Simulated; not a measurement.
Na (bcc (W type), space group No. 229) is relaxed with r²SCAN in a plane-wave PAW code. What lattice parameters of the conventional cell result?

a = 4.224 Å.

Measured, for comparison: a (Å) 4.214 [static lattice; 0 K; as given in Daniel Mejia-Rodriguez, S. B. Trickey, Physical review. B. (2018), arXiv:1807.09216] against 4.224. The calculation is for a static lattice.

Space group Im-3m (bcc (W type)). The cell was relaxed with r²SCAN under the symmetry of its start.

Potentials: the later of the program's two PAW sets.
